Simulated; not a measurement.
## MgB₂: computed property card

MgB2:
```
MgB2
1.0
    3.06013     0.00000     0.00000
   -1.53007     2.65015     0.00000
    0.00000     0.00000     3.50942
Mg B
1 2
Cartesian
  0.00000   0.00000   0.00000
  0.00000   1.76677   1.75471
  1.53007   0.88338   1.75471
```

Space group P6/mmm (No. 191); conventional cell a = b = 3.060 Å, c = 3.509 Å, α = β = 90.00°, γ = 120.00°.

Method: PBEsol in a plane-wave PAW code. The cell and atoms are relaxed at this level. Other levels are named where they apply.

### Cell and energy

```yaml
volume_per_atom: 9.49 Å³
density: 2.68 g/cm³
Formation energy from the elements (no fitted shifts): -13 kJ/mol of atoms
```

### Electronic structure

```yaml
electronic_character: metallic (no gap)
Density of states at the Fermi level: 0.23 states/eV per atom (mean over ±0.08 eV)
```

### Mechanics

```yaml
Bulk modulus (Birch–Murnaghan fit): 146 GPa
Pressure derivative B′: 3.4
Elastic constants (relaxed ions, GPa): C11 = 435, C12 = 62.8, C13 = 35.0, C33 = 267, C44 = 74.7
mechanical_stability: stable (all eigenvalues of C positive)
hill_bulk_and_shear_moduli: 151 and 123 GPa
Young's modulus: 290 GPa
Poisson's ratio: 0.18
debye_temperature_from_the_elastic_constants: 1050 K
```

### Phonons

```yaml
highest_zone_centre_frequency: 690 cm⁻¹
zone_centre_stability: no imaginary mode at Γ
```

Measured values beside these (the calculation is for a static lattice, so differences also hold thermal and zero-point effects unless the basis says static lattice):

| quantity | measured | PBEsol | basis and source |
|---|---|---|---|
| ΔH_f (eV/atom) | -0.32 | -0.13 | room temperature; 298 K; as given in Amanda Wang, Ryan Kingsbury, Matthew McDermott et al., Scientific Reports (2021), doi:10.1038/s41598-021-94550-5 |

The cell was relaxed with PBEsol under the symmetry of its start. As this level gives no gap, shear constants depend on the k-mesh and smearing (Fermi–Dirac, 0.1 eV here). As this level gives no gap, phonon frequencies hold no LO–TO term and depend on the k-mesh and smearing (Fermi–Dirac, 0.1 eV here). On the denser mesh and wider smearing of the elastic run this cell carries a stress of 0.8 GPa. The references are the lowest solids computed at this level, not always the standard phases.

Potentials: the later of the program's two PAW sets.
